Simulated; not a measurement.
With plane-wave PAW LDA, Sr$_{3}$BiN in the anti-perovskite structure (Pm-3m) relaxes to a = 5.108 Å. Bi has 12 nearest neighbours from 3.61 Å (cuboctahedral); N has 6 nearest neighbours from 2.55 Å (octahedral). Its formation energy from the elements is -1.06 eV/atom, with no fitted shifts.

The Kohn–Sham gap is 0.13 eV (direct). The valence maximum lies at Γ and the conduction minimum at Γ.

The bulk modulus is 52.6 GPa. The relaxed-ion elastic constants in GPa are C11 = 115, C12 = 21.6, C44 = 40.3. The elastic constants imply a Debye temperature near 292 K. Without the LO–TO term the highest mode at Γ lies at 6.98 THz.

Measured, for comparison: gap (eV) 0.89 [optical gap; temperature not stated; phase assumed; as given in Frank Gäbler, Martin Kirchner, Walter Schnelle et al., Zeitschrift für anorganische und allgemeine Chemie (2004), doi:10.1002/zaac.200400256] against 0.13 (no spin–orbit coupling). The calculation is for a static lattice.

The workflow started from a Materials Project entry (that database holds measured and hypothetical structures alike); the Crystallography Open Database copy checked does not list it. Whether it is the stable phase at ambient conditions was not checked. The LDA relaxation kept the symmetry of its start; whether a distortion lowers the energy is not shown. The references are the lowest solids computed at this level, not always the standard phases (solids in place of the gases). Scalar-relativistic: spin–orbit coupling is off unless named, which matters more the heavier the elements.

Potentials: the later of the program's two PAW sets.
